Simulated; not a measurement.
**AlH4+ (triplet): correlated methods under varied settings at scale of all distances = 0.884**

What do other methods and options give for AlH4+ (triplet) at this geometry, and how long do they take?

Program: an electronic-structure code, Gaussian basis. Level of theory: the settings change from run to run. These are calculated values, not measurements.

13 further runs of the same task are left out: 12 that didn't finish, 1 set aside as unsound or not needed.

## (1) The geometry

The geometry derives from a PBE0/def2-TZVP stationary point (not a proven minimum). All distances are scaled together.

5 atoms, charge 1, spin multiplicity 3.

Atoms are counted from 1 here; the program's logs count them from 0.

Bond lengths: Al1–H2 1.470 Å, Al1–H3 1.470 Å, Al1–H4 1.470 Å, Al1–H5 1.470 Å. Angles: H2–Al1–H3 135.7°, H2–Al1–H4 64.5°, H2–Al1–H5 135.7°, H3–Al1–H4 135.7°, H3–Al1–H5 64.5°, H4–Al1–H5 135.7°.

## (2) MP2 on UHF/cc-pVDZ

Input file in.yaml:

```yaml
crystal:
  periodic: [false, false, false]
  atoms:
    - {symbol: Al, position_ang: [0.000000, 0.000000, 0.000000]}
    - {symbol: H, position_ang: [0.549123, 1.246820, 0.553310]}
    - {symbol: H, position_ang: [-0.552459, -1.244156, 0.555979]}
    - {symbol: H, position_ang: [-0.556827, 1.240712, -0.559306]}
    - {symbol: H, position_ang: [0.560163, -1.243376, -0.549982]}
basis:
  gaussian: {orbitals: cc-pVDZ}
total_charge: 1
magnetization: {spin_polarized: true, initial_magnetization: 2}
correlation: {method: mp2, electrons: all}
```

On the command line:

```sh
$ dft run in.yaml --threads 1 --pin off --events-out ev --progress --plain --max-ram 2393MiB
```

Standard output:

```text
Functional definition: HF
  name "HF"
  cite "Fock, Z. Phys. 61, 126 (1930) doi:10.1007/BF01340294"
  parent pbe
  exchange = exact_x
  correlation = 0
356 factors; integrals over basis functions are off by at most 7.6e-4 eV
mean field evaluation 1: about -6631.4336 eV, gradient 7.7e0 eV
mean field evaluation 2: about -6631.4360 eV, gradient 7.7e0 eV
mean field evaluation 4: about -6632.1339 eV, gradient 5.5e-1 eV
mean field evaluation 8: about -6632.1395 eV, gradient 3.1e-5 eV
mean field -6632.13953182 eV, -243.7266323689 hartree, gradient 8.1e-7 eV, S^2 2.026240; 0 other end points of the search recorded, 0 dependent functions left out
reference -6632.13953182 eV, -243.7266323689 hartree; 9, 7 occupied and 29, 31 virtual orbitals, 356 factors
second order -1.98848603 eV of doubles, -0.00000000 eV of singles
Total energy: -6634.12801785 eV, -243.7997078826 hartree
```

Run time: 0.18 s. Hardware: 1 thread of Arm Neoverse V2, shared host.

From the report: ⟨S²⟩ of the determinant 2.026 (pure triplet: 2.00).

## (3) NEVPT2(2,3)/STO-3G

in.yaml: that of step 2 with these lines changed.

```diff
@@ -9,5 +9,6 @@
 basis:
-  gaussian: {orbitals: cc-pVDZ}
+  gaussian: {orbitals: STO-3G}
 total_charge: 1
-magnetization: {spin_polarized: true, initial_magnetization: 2}
-correlation: {method: mp2, electrons: all}
+magnetization: {spin_polarized: false, initial_magnetization: 2}
+correlation: {method: sc_nevpt2, electrons: valence, active_space: {window: {electrons: 2, orbitals: 3}}}
+scf: {lower_state_search: off}
```

Same command.

Standard output (excerpt; [...] marks lines left out):

```text
Functional definition: HF
  name "HF"
  cite "Fock, Z. Phys. 61, 126 (1930) doi:10.1007/BF01340294"
  parent pbe
[...]
143 factors; integrals over basis functions are off by at most 1.9e-5 eV
[...]
mean field -6554.18261948 eV, -240.8617686814 hartree, gradient 1.4e-6 eV, S^2 2.000000; 0 other end points of the search recorded, 0 dependent functions left out
reference -6554.18261948 eV, -240.8617686814 hartree; 9, 7 occupied and 4, 6 virtual orbitals, 143 factors
state -6554.18261948 eV, -240.8617686814 hartree
state -6554.18261948 eV, -240.8617686814 hartree; corrected -6555.21099262 eV, -240.8995606973 hartree
WARN: 1 active orbitals are nearly empty or full. The corrections depend on them more than the energy does, and are more stable in an active space without them
Total energy: -6555.21099262 eV, -240.8995606973 hartree
Checks for a lower state left out: stability, starts, cluster_reference, orbital_swaps, neighbouring_geometries, increment
```

It took 0.06 s on 1 thread of Arm Neoverse V2, shared host.

From the report: 2 determinants; active occupations 1.00, 1.00, 0.00. The report marks this result as in doubt.

## (4) CASCI(4,6)/cc-pVDZ

in.yaml: that of step 3 with these lines changed.

```diff
@@ -9,6 +9,6 @@
 basis:
-  gaussian: {orbitals: STO-3G}
+  gaussian: {orbitals: cc-pVDZ}
 total_charge: 1
 magnetization: {spin_polarized: false, initial_magnetization: 2}
-correlation: {method: sc_nevpt2, electrons: valence, active_space: {window: {electrons: 2, orbitals: 3}}}
-scf: {lower_state_search: off}
+correlation: {active_space: {window: {electrons: 4, orbitals: 6}, fixed_orbitals: true}}
+output: {forces: true}
```

The command is unchanged.

Standard output (excerpt; [...] marks lines left out):

```text
Functional definition: HF
  name "HF"
  cite "Fock, Z. Phys. 61, 126 (1930) doi:10.1007/BF01340294"
  parent pbe
[...]
356 factors; integrals over basis functions are off by at most 7.6e-4 eV
[...]
mean field -6631.84297094 eV, -243.7157339573 hartree, gradient 1.0e-6 eV, S^2 2.000000; 0 other end points of the search recorded, 0 dependent functions left out
reference -6631.84297094 eV, -243.7157339573 hartree; 9, 7 occupied and 29, 31 virtual orbitals, 356 factors
state -6631.99238950 eV, -243.7212249883 hartree
[...]
Total energy: -6631.99238950 eV, -243.7212249883 hartree
Atom 0 at     0.000000     0.000000     0.000000 Å, force     0.000000    -0.000003     0.000000 eV/Å
Atom 1 at     0.549123     1.246820     0.553310 Å, force     1.003068     2.651493     1.010979 eV/Å
Atom 2 at    -0.552459    -1.244156     0.555979 Å, force    -1.009168    -2.646620     1.017650 eV/Å
Atom 3 at    -0.556827     1.240712    -0.559306 Å, force    -1.019457     2.640324    -1.023736 eV/Å
Atom 4 at     0.560163    -1.243376    -0.549982 Å, force     1.025557    -2.645194    -1.004893 eV/Å
Dipole moment:     0.000000    -0.000000     0.000000 e Å
```

Run time: 0.27 s. Hardware: 1 thread of Arm Neoverse V2, shared host.

From the report: 56 determinants; active occupations 1.99, 1.00, 1.00, 0.01, 0.00, 0.00.

## (5) NEVPT4(SD)(10,6)/6-31G

in.yaml: that of step 4 with these lines changed.

```diff
@@ -9,6 +9,5 @@
 basis:
-  gaussian: {orbitals: cc-pVDZ}
+  gaussian: {orbitals: 6-31G}
 total_charge: 1
 magnetization: {spin_polarized: false, initial_magnetization: 2}
-correlation: {active_space: {window: {electrons: 4, orbitals: 6}, fixed_orbitals: true}}
-output: {forces: true}
+correlation: {method: fic_nevpt4_sd, electrons: all, active_space: {window: {electrons: 10, orbitals: 6}}}
```

The command is unchanged.

Standard output:

```text
Functional definition: HF
  name "HF"
  cite "Fock, Z. Phys. 61, 126 (1930) doi:10.1007/BF01340294"
  parent pbe
  exchange = exact_x
  correlation = 0
266 factors; integrals over basis functions are off by at most 3.0e-4 eV
mean field evaluation 1: about -6629.7628 eV, gradient 6.9e0 eV
mean field evaluation 2: about -6629.7727 eV, gradient 6.9e0 eV
mean field evaluation 4: about -6630.1181 eV, gradient 1.5e-1 eV
mean field evaluation 8: about -6630.1180 eV, gradient 2.3e-6 eV
mean field -6630.11796987 eV, -243.6523413372 hartree, gradient 2.5e-6 eV, S^2 2.000000; 0 other end points of the search recorded, 0 dependent functions left out
reference -6630.11796987 eV, -243.6523413372 hartree; 9, 7 occupied and 12, 14 virtual orbitals, 266 factors
state -6630.11819480 eV, -243.6523496035 hartree
state -6630.11819480 eV, -243.6523496035 hartree; corrected -6631.86493283 eV, -243.7165410420 hartree
WARN: 4 active orbitals are nearly empty or full. The corrections depend on them more than the energy does, and are more stable in an active space without them
Total energy: -6631.86493283 eV, -243.7165410420 hartree
```

Run time: 0.51 s. Hardware: 1 thread of Arm Neoverse V2, shared host.

From the report: 8 determinants; active occupations 2.00, 2.00, 2.00, 2.00, 1.00, 1.00. The report marks this result as in doubt.

## (6) CASCI(6,6)/cc-pVDZ

in.yaml: that of step 5 with these lines changed.

```diff
@@ -9,5 +9,7 @@
 basis:
-  gaussian: {orbitals: 6-31G}
+  gaussian: {orbitals: cc-pVDZ}
 total_charge: 1
 magnetization: {spin_polarized: false, initial_magnetization: 2}
-correlation: {method: fic_nevpt4_sd, electrons: all, active_space: {window: {electrons: 10, orbitals: 6}}}
+hamiltonian: {pseudopotentials: {relativity: none}}
+correlation: {active_space: {window: {electrons: 6, orbitals: 6}, fixed_orbitals: true, states: [{multiplicity: 3, weights: [0.5, 0.5, 1]}]}}
+output: {forces: true}
```

The command is unchanged.

Standard output (excerpt; [...] marks lines left out):

```text
Functional definition: HF
  name "HF"
  cite "Fock, Z. Phys. 61, 126 (1930) doi:10.1007/BF01340294"
  parent pbe
[...]
727 factors; integrals over basis functions are off by at most 1.9e-7 eV
[...]
mean field -6631.84305979 eV, -243.7157372226 hartree, gradient 1.0e-6 eV, S^2 2.000000; 0 other end points of the search recorded, 0 dependent functions left out
reference -6631.84305979 eV, -243.7157372226 hartree; 9, 7 occupied and 29, 31 virtual orbitals, 727 factors
state -6632.01071444 eV, -243.7218984172 hartree
state -6627.02792485 eV, -243.5387842774 hartree
state -6627.02792398 eV, -243.5387842453 hartree
[...]
Total energy: -6628.27362181 eV, -243.5845627963 hartree
Atom 0 at     0.000000     0.000000     0.000000 Å, force     0.000000    -0.000002     0.000000 eV/Å
Atom 1 at     0.549123     1.246820     0.553310 Å, force     2.611159     2.126971     2.628386 eV/Å
Atom 2 at    -0.552459    -1.244156     0.555979 Å, force    -2.626950    -2.114360     2.622818 eV/Å
Atom 3 at    -0.556827     1.240712    -0.559306 Å, force    -2.624244     2.098060    -2.638571 eV/Å
Atom 4 at     0.560163    -1.243376    -0.549982 Å, force     2.640035    -2.110669    -2.612633 eV/Å
Dipole moment:     0.000000    -0.000000     0.000000 e Å
```

Run time: 0.6 s. Hardware: 1 thread of Arm Neoverse V2, shared host.

From the report: 96 determinants; active occupations (of the averaged states) 1.96, 1.47, 1.28, 1.23, 0.03, 0.02.

## (7) HF/def2-SVPD

Input file in.yaml:

```yaml
crystal:
  periodic: [false, false, false]
  atoms:
    - {symbol: Al, position_ang: [0.000000, 0.000000, 0.000000]}
    - {symbol: H, position_ang: [0.549123, 1.246820, 0.553310]}
    - {symbol: H, position_ang: [-0.552459, -1.244156, 0.555979]}
    - {symbol: H, position_ang: [-0.556827, 1.240712, -0.559306]}
    - {symbol: H, position_ang: [0.560163, -1.243376, -0.549982]}
basis:
  gaussian: {orbitals: def2-SVPD}
total_charge: 1
magnetization: {spin_polarized: false, initial_magnetization: 2}
hamiltonian: {xc: hf}
scf: {lower_state_search: light}
output: {forces: true, orbitals: {seedname: orbitals}}
```

Launched as before.

Standard output (excerpt; [...] marks lines left out):

```text
Functional definition: HF
  name "HF"
  cite "Fock, Z. Phys. 61, 126 (1930) doi:10.1007/BF01340294"
  parent pbe
[...]
530 factors; integrals over basis functions are off by at most 2.1e-3 eV
[...]
mean field -6629.91080208 eV, -243.6447280617 hartree, gradient 2.1e-5 eV, S^2 2.000000; 0 other end points of the search recorded, 0 dependent functions left out
[...]
reference -6629.91080208 eV, -243.6447280617 hartree; 9, 7 occupied and 47, 49 virtual orbitals, 530 factors
Total energy: -6629.91080208 eV, -243.6447280617 hartree
Atom 0 at     0.000000     0.000000     0.000000 Å, force     0.000000    -0.000003     0.000000 eV/Å
Atom 1 at     0.549123     1.246820     0.553310 Å, force     0.929714     2.580127     0.937133 eV/Å
Atom 2 at    -0.552459    -1.244156     0.555979 Å, force    -0.935370    -2.575608     0.943905 eV/Å
Atom 3 at    -0.556827     1.240712    -0.559306 Å, force    -0.945664     2.569771    -0.949548 eV/Å
Atom 4 at     0.560163    -1.243376    -0.549982 Å, force     0.951320    -2.574286    -0.931490 eV/Å
Dipole moment:     0.000000    -0.000000     0.000000 e Å
```

Run time: 0.3 s. Hardware: 1 thread of Arm Neoverse V2, shared host.

## (8) CCSD/6-31++G**

in.yaml: that of step 7 with these lines changed.

```diff
@@ -9,7 +9,7 @@
 basis:
-  gaussian: {orbitals: def2-SVPD}
+  gaussian: {orbitals: "6-31++G**"}
 total_charge: 1
-magnetization: {spin_polarized: false, initial_magnetization: 2}
-hamiltonian: {xc: hf}
-scf: {lower_state_search: light}
-output: {forces: true, orbitals: {seedname: orbitals}}
+magnetization: {spin_polarized: true, initial_magnetization: 2}
+hamiltonian: {xc: {name: B3LYP}}
+correlation: {method: ccsd, electrons: valence}
+output: {forces: true}
```

The command is unchanged.

Standard output (excerpt; [...] marks lines left out):

```text
Functional definition: B3LYP
  name "B3LYP"
  cite "Stephens, Devlin, Chabalowski & Frisch, J. Phys. Chem. 98, 11623 (1994) doi:10.1021/j100096a001"
  cite "Becke, Phys. Rev. A 38, 3098 (1988) doi:10.1103/PhysRevA.38.3098"
  cite "Lee, Yang & Parr, Phys. Rev. B 37, 785 (1988) doi:10.1103/PhysRevB.37.785"
  cite "Vosko, Wilk & Nusair, Can. J. Phys. 58, 1200 (1980) doi:10.1139/p80-159"
[...]
401 factors; integrals over basis functions are off by at most 2.2e-3 eV
[...]
mean field -6647.92663071 eV, -244.3067975521 hartree, gradient 1.3e-6 eV, S^2 2.005769; 0 other end points of the search recorded, 0 dependent functions left out
5 core orbitals not correlated: weight in the atoms' cores, before any rotation towards them, 1.000 or more for the frozen orbitals, at most 0.000 for the correlated occupied ones
reference -6631.56636332 eV, -243.7055688147 hartree; 4, 2 occupied and 38, 40 virtual orbitals, 401 factors
second order -1.89839613 eV of doubles, -0.10922873 eV of singles
cycle   1  -2.35577860 eV  change   -3.5e-1 eV  update   4.3e-2
[...]
cycle  10  -2.50383889 eV  change   -5.0e-7 eV  update   9.1e-7
[...]
Total energy: -6634.07020220 eV, -243.7975831966 hartree
Atom 0 at     0.000000     0.000000     0.000000 Å, force     0.000000    -0.000003     0.000000 eV/Å
Atom 1 at     0.549123     1.246820     0.553310 Å, force     1.011867     2.384625     1.019643 eV/Å
Atom 2 at    -0.552459    -1.244156     0.555979 Å, force    -1.018015    -2.379714     1.024979 eV/Å
Atom 3 at    -0.556827     1.240712    -0.559306 Å, force    -1.026603     2.373368    -1.031113 eV/Å
Atom 4 at     0.560163    -1.243376    -0.549982 Å, force     1.032751    -2.378276    -1.013509 eV/Å
Dipole moment:    -0.000000    -0.000000    -0.000000 e Å
```

It took 3.2 s on 1 thread of Arm Neoverse V2, shared host.

From the report: ⟨S²⟩ of the determinant 2.006 (pure triplet: 2.00); correlation -2.5038 eV; T1 0.011; largest double amplitude 0.03. The orbitals are Kohn-Sham ones, so correlation energy and T1 don't compare with those on Hartree-Fock orbitals.

## (9) CCSD on ROHF/cc-pVDZ

in.yaml: that of step 8 with these lines changed.

```diff
@@ -9,7 +9,6 @@
 basis:
-  gaussian: {orbitals: "6-31++G**"}
+  gaussian: {orbitals: cc-pVDZ}
 total_charge: 1
-magnetization: {spin_polarized: true, initial_magnetization: 2}
-hamiltonian: {xc: {name: B3LYP}}
-correlation: {method: ccsd, electrons: valence}
+magnetization: {spin_polarized: false, initial_magnetization: 2}
+correlation: {method: ccsd, electrons: outside_noble_gas, diis_vectors: 4}
 output: {forces: true}
```

The command is unchanged.

Standard output (excerpt; [...] marks lines left out):

```text
Functional definition: HF
  name "HF"
  cite "Fock, Z. Phys. 61, 126 (1930) doi:10.1007/BF01340294"
  parent pbe
[...]
356 factors; integrals over basis functions are off by at most 7.6e-4 eV
[...]
mean field -6631.84297094 eV, -243.7157339573 hartree, gradient 1.0e-6 eV, S^2 2.000000; 0 other end points of the search recorded, 0 dependent functions left out
[...]
5 core orbitals not correlated: weight in the atoms' cores, before any rotation towards them, 1.000 or more for the frozen orbitals, at most 0.000 for the correlated occupied ones
reference -6631.84297094 eV, -243.7157339573 hartree; 4, 2 occupied and 29, 31 virtual orbitals, 356 factors
second order -1.97375160 eV of doubles, -0.18139879 eV of singles
cycle   1  -2.61678000 eV  change   -4.6e-1 eV  update   5.1e-2
[...]
cycle  10  -2.80204831 eV  change    2.0e-6 eV  update   1.2e-6
[...]
Total energy: -6634.64501924 eV, -243.8187073332 hartree
Atom 0 at     0.000000     0.000000     0.000000 Å, force     0.000000    -0.000003     0.000000 eV/Å
Atom 1 at     0.549123     1.246820     0.553310 Å, force     1.024375     2.514090     1.032318 eV/Å
Atom 2 at    -0.552459    -1.244156     0.555979 Å, force    -1.030601    -2.509116     1.038200 eV/Å
Atom 3 at    -0.556827     1.240712    -0.559306 Å, force    -1.039913     2.502690    -1.044412 eV/Å
Atom 4 at     0.560163    -1.243376    -0.549982 Å, force     1.046139    -2.507661    -1.026106 eV/Å
Dipole moment:     0.000000    -0.000000    -0.000000 e Å
```

Wall time 0.9 s (1 thread of Arm Neoverse V2, shared host).

From the report: correlation -2.8020 eV; T1 0.024; largest double amplitude 0.03.

## (10) MRCISD+Q(6,6)/cc-pVDZ

in.yaml: that of step 9 with these lines changed.

```diff
@@ -12,3 +12,3 @@
 magnetization: {spin_polarized: false, initial_magnetization: 2}
-correlation: {method: ccsd, electrons: outside_noble_gas, diis_vectors: 4}
-output: {forces: true}
+correlation: {method: fic_mrcisd_q, electrons: valence, active_space: {window: {electrons: 6, orbitals: 6}, states: [{multiplicity: 3, weights: [0.5, 1]}, {multiplicity: 5, weights: [1]}]}}
+accuracy: high
```

Same command.

Standard output (excerpt; [...] marks lines left out):

```text
Functional definition: HF
  name "HF"
  cite "Fock, Z. Phys. 61, 126 (1930) doi:10.1007/BF01340294"
  parent pbe
[...]
824 factors; integrals over basis functions are off by at most 2.4e-9 eV
[...]
mean field -6631.84305983 eV, -243.7157372239 hartree, gradient 1.0e-8 eV, S^2 2.000000; 0 other end points of the search recorded, 0 dependent functions left out
reference -6631.84305983 eV, -243.7157372239 hartree; 9, 7 occupied and 29, 31 virtual orbitals, 824 factors
state -6632.08554188 eV, -243.7246482750 hartree
state -6628.22379822 eV, -243.5827318133 hartree
contracted CI cycle   1: correlation 0.00000000 eV, 0.0000000000 hartree, residual 1.16e1 eV
contracted CI cycle   2: correlation -2.37581827 eV, -0.0873097112 hartree, residual 2.42e0 eV
contracted CI cycle   3: correlation -2.48166364 eV, -0.0911994566 hartree, residual 5.26e-1 eV
[...]
contracted CI cycle   6: correlation -1.56102243 eV, -0.0573665163 hartree, residual 1.86e-2 eV
contracted CI cycle   7: correlation -1.56103153 eV, -0.0573668506 hartree, residual 6.76e-3 eV
contracted CI cycle   8: correlation -1.56103255 eV, -0.0573668881 hartree, residual 2.11e-3 eV
contracted CI cycle   9: correlation -1.56103266 eV, -0.0573668920 hartree, residual 6.49e-4 eV
contracted CI cycle  10: correlation -1.56103267 eV, -0.0573668923 hartree, residual 2.04e-4 eV
contracted CI cycle  11: correlation -1.56103267 eV, -0.0573668924 hartree, residual 6.28e-5 eV
contracted CI cycle  12: correlation -1.56103267 eV, -0.0573668924 hartree, residual 1.99e-5 eV
contracted CI cycle  13: correlation -1.56103267 eV, -0.0573668924 hartree, residual 6.44e-6 eV
contracted CI cycle  14: correlation -1.56103267 eV, -0.0573668924 hartree, residual 1.85e-6 eV
state -6623.78017894 eV, -243.4194318166 hartree; corrected -6625.41737782 eV, -243.4795977658 hartree
Total energy: -6629.16570634 eV, -243.6173462980 hartree
```

Run time: 4.2 s. Hardware: 1 thread of Arm Neoverse V2, shared host.

From the report: 200 determinants; active occupations (of the averaged states) 1.95, 1.36, 1.22, 1.00, 0.43, 0.04.

## (11) All runs side by side

Where basis and cores are those of an earlier FCI/cc-pVDZ run (-6634.7031 eV), and the state is the same kind, the miss against it is given. † marks a result that the program doubts.

```
                                         level         correlated  functions  energy (eV)  from FCI (meV)    time
                            MP2 on UHF/cc-pVDZ                all         38   -6634.1280                  0.18 s
                          NEVPT2(2,3)/STO-3G †            valence         13   -6555.2110                  0.06 s
                            CASCI(4,6)/cc-pVDZ                            38   -6631.9924          2710.7  0.27 s
                      NEVPT4(SD)(10,6)/6-31G †                all         21   -6631.8649                  0.51 s
   CASCI(6,6)/cc-pVDZ (mean of several states)                            38   -6628.2736                   0.6 s
                                  HF/def2-SVPD                            56   -6629.9108                   0.3 s
            CCSD/6-31++G** (on B3LYP orbitals)            valence         47   -6634.0702                   3.2 s
                          CCSD on ROHF/cc-pVDZ  outside noble gas         38   -6634.6450            58.1   0.9 s
MRCISD+Q(6,6)/cc-pVDZ (mean of several states)            valence         38   -6629.1657                   4.2 s
```

## (12) Summary of results

```
quantity                                                  value
    runs                                                      9
quickest                           NEVPT2(2,3)/STO-3G †, 0.06 s
 slowest  MRCISD+Q(6,6)/cc-pVDZ (mean of several states), 4.2 s
```

What this shows: Total energies in different bases, with other cores or another treatment of relativity can't be set against each other. MRCISD+Q(6,6)/cc-pVDZ (mean of several states) took 70 times as long as NEVPT2(2,3)/STO-3G †; the jobs differ in more than the method. Hartree-Fock, CASSCF and CASCI lack dynamic correlation by design.
